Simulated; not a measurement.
TiPbO₃ in space group P4mm (No. 99; Ti on 1b, Pb on 1a, O on 2c, O on 1b), the unnamed program at the LDA level (PAW), all energies at zero smearing, with the estimated change up to a 700 eV cutoff added, with one set of potentials and settings (totals compare only within such a set). Cell of 5 atoms (1 Ti, 1 Pb, 3 O): -15724.664 eV.

```
element                            reference phase  E (eV/atom)
-------  -----------------------------------------  -----------
Ti                     P6/mmm, 3 atoms in the cell   -2450.3338
Pb                      Fm-3m, 1 atoms in the cell  -11604.1474
O        C2/m, 4 atoms in the cell, spin-polarised    -552.6597
```

Formation energy per atom, worked out: (-15724.664 − 1×(-2450.3338) − 1×(-11604.1474) − 3×(-552.6597))/5 = -2.441 eV/atom (-235 kJ per mol of atoms), at 0 K, without zero-point energy or fitted corrections.

Measured, for comparison: ΔH_f (eV/atom) -2.48 [room temperature; 298 K; as given in arXiv:1811.08952] against -2.44. The calculation is for a static lattice.

The LDA relaxation kept the symmetry of its start; phonons on a q-mesh show no instability. The run is not spin-polarised. The references are the lowest solids computed at this level, not always the standard phases (solids in place of the gases). Spin–orbit coupling is left out wherever it is not named.

Potentials: the earlier of the program's two PAW sets. The files were generated under PBE; for other functionals the program regenerates the frozen cores, and for LDA and PBEsol the local potential too.
